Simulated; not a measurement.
# BH3+ (doublet): one geometry, many settings at distance B1–H2 = 3.418 Å

Aim: run BH3+ (doublet) at one geometry under a spread of methods and options, and see what each costs and gives.

Program: an electronic-structure code, Gaussian basis. Level of theory: the settings change from run to run. These are calculated values, not measurements.

16 further runs of the same task are left out: 12 that didn't finish, 4 set aside as unsound or not needed.

### Step 1. The system

The geometry derives from a PBE0/def2-TZVP stationary point (not a proven minimum). One bond is set to the value named and the two fragments are kept rigid.

4 atoms, charge 1, spin multiplicity 2.

Atoms are counted from 1 here; the program's logs count them from 0.

Bond lengths: B1–H3 1.174 Å, B1–H4 1.276 Å. Angles: H3–B1–H4 145.8°.

### Step 2. CASSCF(3,5)/6-31G

in.yaml reads:

```yaml
crystal:
  periodic: [false, false, false]
  atoms:
    - {symbol: B, position_ang: [0.000000, -0.087806, 0.197166]}
    - {symbol: H, position_ang: [0.000000, 1.835189, -2.628575]}
    - {symbol: H, position_ang: [0.000000, -0.087806, 1.371380]}
    - {symbol: H, position_ang: [0.000000, -0.805590, -0.857580]}
basis:
  gaussian: {orbitals: 6-31G}
total_charge: 1
magnetization: {spin_polarized: false, initial_magnetization: 1}
correlation: {active_space: {window: {electrons: 3, orbitals: 5}}}
```

Launch:

```
$ dft run in.yaml --threads 1 --pin off --events-out ev --progress --plain --max-ram 2393MiB
```

Log:

```text
Functional definition: HF
  name "HF"
  cite "Fock, Z. Phys. 61, 126 (1930) doi:10.1007/BF01340294"
  parent pbe
  exchange = exact_x
  correlation = 0
223 factors; integrals over basis functions are off by at most 3.0e-4 eV
mean field evaluation 1: about -703.1695 eV, gradient 9.0e0 eV
mean field evaluation 2: about -703.1664 eV, gradient 9.0e0 eV
mean field evaluation 4: about -705.7941 eV, gradient 2.0e0 eV
mean field evaluation 8: about -705.8249 eV, gradient 1.4e-1 eV
mean field -705.82558176 eV, -25.9386117040 hartree, gradient 1.0e-6 eV, S^2 0.750000; 1 other end points of the search recorded, 0 dependent functions left out
reference -705.82558176 eV, -25.9386117040 hartree; 4, 3 occupied and 11, 12 virtual orbitals, 223 factors
state -706.42717011 eV, -25.9607196678 hartree
1 active orbitals were swapped for others, from the solution at -706.42615342 eV, -25.9606823055 hartree to that at -706.42717011 eV, -25.9607196678 hartree; typed "places" are swapped only where nearly empty or full, and so, without "given_window_search", are "orbital_numbers", "shells" and a window whose orbitals a file names under [Active]
Total energy: -706.42717011 eV, -25.9607196678 hartree
```

Run time: 0.3 s. Hardware: 1 thread of Arm Neoverse V1, shared host.

From the report: 50 determinants; active occupations 1.97, 1.00, 0.02, 0.00, 0.00.

### Step 3. MRCISD+Q(1,2)/STO-3G

Edit in.yaml of step 2 so:

```diff
@@ -8,5 +8,6 @@
 basis:
-  gaussian: {orbitals: 6-31G}
+  gaussian: {orbitals: STO-3G}
 total_charge: 1
 magnetization: {spin_polarized: false, initial_magnetization: 1}
-correlation: {active_space: {window: {electrons: 3, orbitals: 5}}}
+correlation: {method: fic_mrcisd_q, electrons: outside_noble_gas, active_space: {window: {electrons: 1, orbitals: 2}}}
+accuracy: high
```

The command is unchanged.

Log (excerpt; [...] marks lines left out):

```text
Functional definition: HF
  name "HF"
  cite "Fock, Z. Phys. 61, 126 (1930) doi:10.1007/BF01340294"
  parent pbe
[...]
107 factors; integrals over basis functions are off by at most 8.1e-9 eV
[...]
mean field -697.18297207 eV, -25.6210016559 hartree, gradient 3.7e-8 eV, S^2 0.750000; 0 other end points of the search recorded, 0 dependent functions left out
reference -697.18297207 eV, -25.6210016559 hartree; 4, 3 occupied and 4, 5 virtual orbitals, 107 factors
state -697.18297207 eV, -25.6210016559 hartree
contracted CI cycle   1: correlation 0.00000000 eV, 0.0000000000 hartree, residual 6.84e0 eV
contracted CI cycle   2: correlation -1.14537001 eV, -0.0420915717 hartree, residual 9.36e-1 eV
contracted CI cycle   3: correlation -1.17508981 eV, -0.0431837541 hartree, residual 3.58e-1 eV
contracted CI cycle   4: correlation -1.17814468 eV, -0.0432960183 hartree, residual 9.21e-2 eV
contracted CI cycle   5: correlation -1.17836254 eV, -0.0433040245 hartree, residual 1.91e-2 eV
contracted CI cycle   6: correlation -1.17837759 eV, -0.0433045777 hartree, residual 6.04e-3 eV
contracted CI cycle   7: correlation -1.17837894 eV, -0.0433046274 hartree, residual 1.48e-3 eV
contracted CI cycle   8: correlation -1.17837899 eV, -0.0433046292 hartree, residual 2.86e-4 eV
contracted CI cycle   9: correlation -1.17837899 eV, -0.0433046293 hartree, residual 6.36e-5 eV
contracted CI cycle  10: correlation -1.17837899 eV, -0.0433046293 hartree, residual 1.18e-5 eV
contracted CI cycle  11: correlation -1.17837899 eV, -0.0433046293 hartree, residual 4.54e-6 eV
contracted CI cycle  12: correlation -1.17837899 eV, -0.0433046293 hartree, residual 1.42e-6 eV
state -697.18297207 eV, -25.6210016559 hartree; corrected -698.39955022 eV, -25.6657100785 hartree
WARN: 1 active orbitals are nearly empty or full. The corrections depend on them more than the energy does, and are more stable in an active space without them
Total energy: -698.39955022 eV, -25.6657100785 hartree
```

Run time: 0.18 s. Hardware: 1 thread of Arm Neoverse V1, shared host.

From the report: 2 determinants; active occupations 1.00, 0.00. The report marks this result as in doubt.

### Step 4. MRCISD+Q(3,8)/6-31G

Edit in.yaml of step 3 so:

```diff
@@ -8,6 +8,5 @@
 basis:
-  gaussian: {orbitals: STO-3G}
+  gaussian: {orbitals: 6-31G}
 total_charge: 1
 magnetization: {spin_polarized: false, initial_magnetization: 1}
-correlation: {method: fic_mrcisd_q, electrons: outside_noble_gas, active_space: {window: {electrons: 1, orbitals: 2}}}
-accuracy: high
+correlation: {method: fic_mrcisd_q, electrons: outside_noble_gas, active_space: {window: {electrons: 3, orbitals: 8}}}
```

The command is unchanged.

Log (excerpt; [...] marks lines left out):

```text
Functional definition: HF
  name "HF"
  cite "Fock, Z. Phys. 61, 126 (1930) doi:10.1007/BF01340294"
  parent pbe
[...]
223 factors; integrals over basis functions are off by at most 3.0e-4 eV
[...]
mean field -705.82558176 eV, -25.9386117040 hartree, gradient 1.0e-6 eV, S^2 0.750000; 1 other end points of the search recorded, 0 dependent functions left out
reference -705.82558176 eV, -25.9386117040 hartree; 4, 3 occupied and 11, 12 virtual orbitals, 223 factors
state -706.47425284 eV, -25.9624499266 hartree
contracted CI cycle   1: correlation 0.00000000 eV, 0.0000000000 hartree, residual 6.07e0 eV
contracted CI cycle   2: correlation -0.73958182 eV, -0.0271791307 hartree, residual 1.23e0 eV
contracted CI cycle   3: correlation -0.77860570 eV, -0.0286132315 hartree, residual 3.22e-1 eV
contracted CI cycle   4: correlation -0.78168657 eV, -0.0287264514 hartree, residual 1.17e-1 eV
contracted CI cycle   5: correlation -0.78213166 eV, -0.0287428084 hartree, residual 3.57e-2 eV
contracted CI cycle   6: correlation -0.78216318 eV, -0.0287439668 hartree, residual 9.21e-3 eV
contracted CI cycle   7: correlation -0.78216493 eV, -0.0287440309 hartree, residual 2.61e-3 eV
contracted CI cycle   8: correlation -0.78216505 eV, -0.0287440354 hartree, residual 6.49e-4 eV
state -706.47425284 eV, -25.9624499266 hartree; corrected -707.27267118 eV, -25.9917912591 hartree
WARN: 2 active orbitals are nearly empty or full. The corrections depend on them more than the energy does, and are more stable in an active space without them
Total energy: -707.27267118 eV, -25.9917912591 hartree
```

Wall time 1.6 s (1 thread of Arm Neoverse V1, shared host).

From the report: 154 determinants; active occupations 1.97, 1.00, 0.02, 0.00, 0.00, 0.00, 0.00, 0.00. The report marks this result as in doubt.

### Step 5. BCCD(T) on ROHF/cc-pVDZ

Edit in.yaml of step 4 so:

```diff
@@ -8,5 +8,7 @@
 basis:
-  gaussian: {orbitals: 6-31G}
+  gaussian: {orbitals: cc-pVDZ}
 total_charge: 1
 magnetization: {spin_polarized: false, initial_magnetization: 1}
-correlation: {method: fic_mrcisd_q, electrons: outside_noble_gas, active_space: {window: {electrons: 3, orbitals: 8}}}
+correlation: {method: bccd_t, electrons: valence, diis_vectors: 2}
+scf: {lower_state_search: full}
+output: {forces: true}
```

The command is unchanged.

Log (excerpt; [...] marks lines left out):

```text
Functional definition: HF
  name "HF"
  cite "Fock, Z. Phys. 61, 126 (1930) doi:10.1007/BF01340294"
  parent pbe
[...]
262 factors; integrals over basis functions are off by at most 1.4e-3 eV
[...]
mean field -706.18964928 eV, -25.9519909383 hartree, gradient 2.0e-6 eV, S^2 0.750000; 4 other end points of the search recorded, 0 dependent functions left out
1 core orbitals not correlated: weight in the atoms' cores, before any rotation towards them, 1.000 or more for the frozen orbitals, at most 0.000 for the correlated occupied ones
reference -706.18964928 eV, -25.9519909383 hartree; 3, 2 occupied and 25, 26 virtual orbitals, 262 factors
second order -1.54844551 eV of doubles, -0.00003387 eV of singles
cycle   1  -1.91042937 eV  change   -3.6e-1 eV  update   4.3e-2
[...]
cycle  11  -2.06145720 eV  change    7.9e-7 eV  update   4.5e-6
perturbative correction -0.02066415 eV, -0.0007593933 hartree
[...]
Total energy: -708.27177062 eV, -26.0285074863 hartree
Atom 0 at     0.000000    -0.087806     0.197166 Å, force    -0.000000    -2.895214    -1.544099 eV/Å
Atom 1 at     0.000000     1.835189    -2.628575 Å, force     0.000000    -0.006811     0.030993 eV/Å
Atom 2 at     0.000000    -0.087806     1.371380 Å, force     0.000000     1.107463     0.631557 eV/Å
Atom 3 at     0.000000    -0.805590    -0.857580 Å, force    -0.000000     1.794562     0.881549 eV/Å
Dipole moment:    -0.000000    -0.118684     0.283645 e Å
```

Run time: 0.96 s. Hardware: 1 thread of Arm Neoverse V1, shared host.

From the report: correlation -2.0821 eV; largest double amplitude 0.06.

### Step 6. CCSD(T) on ROHF/def2-TZVP

Edit in.yaml of step 5 so:

```diff
@@ -8,7 +8,6 @@
 basis:
-  gaussian: {orbitals: cc-pVDZ}
+  gaussian: {orbitals: def2-TZVP}
 total_charge: 1
 magnetization: {spin_polarized: false, initial_magnetization: 1}
-correlation: {method: bccd_t, electrons: valence, diis_vectors: 2}
-scf: {lower_state_search: full}
+correlation: {method: ccsd_t, electrons: outside_noble_gas}
 output: {forces: true}
```

The command is unchanged.

Log (excerpt; [...] marks lines left out):

```text
Functional definition: HF
  name "HF"
  cite "Fock, Z. Phys. 61, 126 (1930) doi:10.1007/BF01340294"
  parent pbe
[...]
340 factors; integrals over basis functions are off by at most 1.3e-3 eV
[...]
mean field -706.38012611 eV, -25.9589908329 hartree, gradient 1.6e-6 eV, S^2 0.750000; 1 other end points of the search recorded, 0 dependent functions left out
1 core orbitals not correlated: weight in the atoms' cores, before any rotation towards them, 1.000 or more for the frozen orbitals, at most 0.000 for the correlated occupied ones
reference -706.38012611 eV, -25.9589908329 hartree; 3, 2 occupied and 45, 46 virtual orbitals, 340 factors
second order -1.79576707 eV of doubles, -0.00003158 eV of singles
cycle   1  -2.14569702 eV  change   -3.5e-1 eV  update   4.2e-2
[...]
cycle  11  -2.29580774 eV  change   -2.3e-7 eV  update   2.9e-6
perturbative correction -0.02770861 eV, -0.0010182725 hartree
[...]
Total energy: -708.70364245 eV, -26.0443784836 hartree
Atom 0 at     0.000000    -0.087806     0.197166 Å, force    -0.000000    -3.007591    -1.349604 eV/Å
Atom 1 at     0.000000     1.835189    -2.628575 Å, force     0.000000    -0.007148     0.032082 eV/Å
Atom 2 at     0.000000    -0.087806     1.371380 Å, force     0.000000     1.095194     0.230662 eV/Å
Atom 3 at     0.000000    -0.805590    -0.857580 Å, force    -0.000000     1.919545     1.086861 eV/Å
Dipole moment:    -0.000000    -0.116533     0.278563 e Å
```

Wall time 1.9 s (1 thread of Arm Neoverse V1, shared host).

From the report: correlation -2.3235 eV; T1 0.008; largest double amplitude 0.06.

### Step 7. CASSCF(1,3)/cc-pVDZ

Edit in.yaml of step 6 so:

```diff
@@ -8,6 +8,6 @@
 basis:
-  gaussian: {orbitals: def2-TZVP}
+  gaussian: {orbitals: cc-pVDZ}
 total_charge: 1
 magnetization: {spin_polarized: false, initial_magnetization: 1}
-correlation: {method: ccsd_t, electrons: outside_noble_gas}
-output: {forces: true}
+correlation: {active_space: {window: {electrons: 1, orbitals: 3}}}
+scf: {lower_state_search: light}
```

The command is unchanged.

Log:

```text
Functional definition: HF
  name "HF"
  cite "Fock, Z. Phys. 61, 126 (1930) doi:10.1007/BF01340294"
  parent pbe
  exchange = exact_x
  correlation = 0
262 factors; integrals over basis functions are off by at most 1.4e-3 eV
mean field evaluation 1: about -702.5613 eV, gradient 9.8e0 eV
mean field evaluation 2: about -702.5610 eV, gradient 9.8e0 eV
mean field evaluation 4: about -706.1112 eV, gradient 3.6e0 eV
mean field evaluation 8: about -706.1878 eV, gradient 2.3e-1 eV
mean field -706.18964928 eV, -25.9519909383 hartree, gradient 2.0e-6 eV, S^2 0.750000; 1 other end points of the search recorded, 0 dependent functions left out
reference -706.18964928 eV, -25.9519909383 hartree; 4, 3 occupied and 25, 26 virtual orbitals, 262 factors
state -706.18964928 eV, -25.9519909383 hartree
Total energy: -706.18964928 eV, -25.9519909383 hartree
```

Wall time 0.15 s (1 thread of Arm Neoverse V1, shared host).

From the report: 3 determinants; active occupations 1.00, 0.00, 0.00. With so small a space the active step adds no correlation: the energy is the mean field's.

### Step 8. CCSDT on UHF/STO-3G

in.yaml reads:

```yaml
crystal:
  periodic: [false, false, false]
  atoms:
    - {symbol: B, position_ang: [0.000000, -0.087806, 0.197166]}
    - {symbol: H, position_ang: [0.000000, 1.835189, -2.628575]}
    - {symbol: H, position_ang: [0.000000, -0.087806, 1.371380]}
    - {symbol: H, position_ang: [0.000000, -0.805590, -0.857580]}
basis:
  gaussian: {orbitals: STO-3G}
total_charge: 1
magnetization: {spin_polarized: true, initial_magnetization: 1}
correlation: {method: ccsdt, electrons: outside_noble_gas}
```

Launched as before.

Log (excerpt; [...] marks lines left out):

```text
Functional definition: HF
  name "HF"
  cite "Fock, Z. Phys. 61, 126 (1930) doi:10.1007/BF01340294"
  parent pbe
[...]
107 factors; integrals over basis functions are off by at most 1.6e-8 eV
[...]
mean field -697.18297641 eV, -25.6210018153 hartree, gradient 1.3e-6 eV, S^2 0.750002; 1 other end points of the search recorded, 0 dependent functions left out
1 core orbitals not correlated: weight in the atoms' cores, before any rotation towards them, 1.000 or more for the frozen orbitals, at most 0.000 for the correlated occupied ones
reference -697.18297641 eV, -25.6210018153 hartree; 3, 2 occupied and 4, 5 virtual orbitals, 107 factors
second order -0.80058836 eV of doubles, -0.00000000 eV of singles
cycle   1  -1.05512884 eV  change   -2.5e-1 eV  update   4.1e-2
[...]
cycle  12  -1.20796251 eV  change   -4.0e-7 eV  update   4.3e-7
Total energy: -698.39093892 eV, -25.6653936189 hartree
```

It took 0.45 s on 1 thread of Arm Neoverse V1, shared host.

From the report: ⟨S²⟩ of the determinant 0.750 (pure doublet: 0.75); correlation -1.2080 eV; T1 0.008; largest double amplitude 0.07.

### Step 9. CASSCF(5,6)/STO-3G

Edit in.yaml of step 8 so:

```diff
@@ -8,5 +8,5 @@
 basis:
-  gaussian: {orbitals: STO-3G}
+  gaussian: {orbitals: STO-3G, point_charges: [{charge: 0.50, position_ang: [3.454, 0.510, 0.691]}]}
 total_charge: 1
-magnetization: {spin_polarized: true, initial_magnetization: 1}
-correlation: {method: ccsdt, electrons: outside_noble_gas}
+magnetization: {spin_polarized: false, initial_magnetization: 1}
+correlation: {active_space: {window: {electrons: 5, orbitals: 6}}}
```

Same command.

Log:

```text
Functional definition: HF
  name "HF"
  cite "Fock, Z. Phys. 61, 126 (1930) doi:10.1007/BF01340294"
  parent pbe
  exchange = exact_x
  correlation = 0
95 factors; integrals over basis functions are off by at most 4.7e-5 eV
mean field evaluation 1: about -694.2353 eV, gradient 1.1e1 eV
mean field evaluation 2: about -694.2219 eV, gradient 1.0e1 eV
mean field evaluation 4: about -694.3846 eV, gradient 4.3e0 eV
mean field evaluation 8: about -694.9262 eV, gradient 2.4e0 eV
mean field -695.16210298 eV, -25.5467360868 hartree, gradient 3.1e-6 eV, S^2 0.750000; 0 other end points of the search recorded, 0 dependent functions left out
reference -695.16210298 eV, -25.5467360868 hartree; 4, 3 occupied and 4, 5 virtual orbitals, 95 factors
state -696.23394344 eV, -25.5861254970 hartree
Total energy: -696.23394344 eV, -25.5861254970 hartree
```

It took 0.33 s on 1 thread of Arm Neoverse V1, shared host.

From the report: 300 determinants; active occupations 1.97, 1.97, 1.00, 0.03, 0.02, 0.01.

### Step 10. BCCD(T) on ROHF/def2-SVP

Edit in.yaml of step 9 so:

```diff
@@ -8,5 +8,7 @@
 basis:
-  gaussian: {orbitals: STO-3G, point_charges: [{charge: 0.50, position_ang: [3.454, 0.510, 0.691]}]}
+  gaussian: {orbitals: def2-SVP, fitting: {mean_field: def2-universal-jkfit}}
 total_charge: 1
 magnetization: {spin_polarized: false, initial_magnetization: 1}
-correlation: {active_space: {window: {electrons: 5, orbitals: 6}}}
+correlation: {method: bccd_t, electrons: outside_noble_gas}
+scf: {lower_state_search: light}
+output: {forces: true}
```

Launched as before.

Log (excerpt; [...] marks lines left out):

```text
Functional definition: HF
  name "HF"
  cite "Fock, Z. Phys. 61, 126 (1930) doi:10.1007/BF01340294"
  parent pbe
[...]
129 factors; integrals over basis functions are off by at most 6.5e-1 eV
[...]
mean field -705.54589993 eV, -25.9283335863 hartree, gradient 1.5e-6 eV, S^2 0.750000; 1 other end points of the search recorded, 0 dependent functions left out
1 core orbitals not correlated: weight in the atoms' cores, before any rotation towards them, 1.000 or more for the frozen orbitals, at most 0.000 for the correlated occupied ones
reference -705.54589993 eV, -25.9283335863 hartree; 3, 2 occupied and 25, 26 virtual orbitals, 129 factors
second order -1.56583814 eV of doubles, -0.00003115 eV of singles
cycle   1  -1.92075768 eV  change   -3.5e-1 eV  update   4.1e-2
[...]
cycle  11  -2.06517811 eV  change   -1.1e-6 eV  update   2.5e-6
perturbative correction -0.02101992 eV, -0.0007724678 hartree
[...]
Total energy: -707.63209796 eV, -26.0049999498 hartree
Atom 0 at     0.000000    -0.087806     0.197166 Å, force     0.000000    -2.899745    -1.571151 eV/Å
Atom 1 at     0.000000     1.835189    -2.628575 Å, force     0.000000    -0.005786     0.030373 eV/Å
Atom 2 at     0.000000    -0.087806     1.371380 Å, force    -0.000000     1.084388     0.580043 eV/Å
Atom 3 at     0.000000    -0.805590    -0.857580 Å, force     0.000000     1.821143     0.960735 eV/Å
Dipole moment:    -0.000000    -0.114930     0.282008 e Å
```

Run time: 0.72 s. Hardware: 1 thread of Arm Neoverse V1, shared host.

From the report: correlation -2.0862 eV; largest double amplitude 0.06.

### Step 11. The runs in one table

Where basis and cores are those of an earlier FCI/cc-pVDZ run (-708.2798 eV), and the state is the same kind, the miss against it is given. † marks a result that the program doubts.

| level | correlated | functions | energy (eV) | from FCI (meV) | time |
| --- | --- | --- | --- | --- | --- |
| CASSCF(3,5)/6-31G |  | 15 | -706.4272 |  | 0.3 s |
| MRCISD+Q(1,2)/STO-3G † | outside noble gas | 8 | -698.3996 |  | 0.18 s |
| MRCISD+Q(3,8)/6-31G † | outside noble gas | 15 | -707.2727 |  | 1.6 s |
| BCCD(T) on ROHF/cc-pVDZ | valence | 29 | -708.2718 | 8.0 | 0.96 s |
| CCSD(T) on ROHF/def2-TZVP | outside noble gas | 49 | -708.7036 |  | 1.9 s |
| CASSCF(1,3)/cc-pVDZ |  | 29 | -706.1896 | 2090.1 | 0.15 s |
| CCSDT on UHF/STO-3G | outside noble gas | 8 | -698.3909 |  | 0.45 s |
| CASSCF(5,6)/STO-3G (beside a point charge) |  | 8 | -696.2339 |  | 0.33 s |
| BCCD(T) on ROHF/def2-SVP | outside noble gas | 29 | -707.6321 |  | 0.72 s |

### Step 12. What came out

| quantity | value |
| --- | --- |
| runs | 9 |
| quickest | CASSCF(1,3)/cc-pVDZ, 0.15 s |
| slowest | CCSD(T) on ROHF/def2-TZVP, 1.9 s |

Total energies in different bases, with other cores or another treatment of relativity can't be set against each other. CCSD(T) on ROHF/def2-TZVP took 13 times as long as CASSCF(1,3)/cc-pVDZ; the jobs differ in more than the method. Hartree-Fock, CASSCF and CASCI lack dynamic correlation by design.
